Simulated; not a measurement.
In plane-wave PAW PBE, ZrSe$_{2}$ in the CdI2 type structure (P-3m1) relaxes to a = 3.801 Å, c = 6.890 Å. Zr has 6 nearest neighbours from 2.71 Å (octahedral); Se has 3 nearest neighbours from 2.71 Å (trigonal pyramidal). Against the elements it lies at -1.36 eV/atom, with no fitted shifts.

It is gapped at this level: 0.41 eV (indirect). The valence maximum lies at Γ and the conduction minimum at L (3 equivalent valleys).

Measured, for comparison: gap (eV) 1.18 [fundamental, indirect; temperature not stated; sources disagree; as given in Miłosz Rybak, Tomasz Woźniak, Magdalena Birowska et al., Nanomaterials (2022), arXiv:2210.12074] against 0.41 (no spin–orbit coupling); a (Å) 3.770 [temperature not stated; as given in Torbjörn Björkman, The Journal of Chemical Physics (2014), arXiv:1406.2436] against 3.801; c (Å) 6.122 [temperature not stated; as given in Torbjörn Björkman, The Journal of Chemical Physics (2014), arXiv:1406.2436] against 6.890. The calculation is for a static lattice.

The PBE relaxation kept the symmetry of its start. No spin polarisation was allowed. A crystal of weakly bound layers computed without a dispersion correction: the cell and the soft elastic constants depend strongly on that. The references are the lowest solids computed at this level, not always the standard phases. Scalar-relativistic: spin–orbit coupling is off unless named, which matters more the heavier the elements.

Potentials: the earlier of the program's two PAW sets.
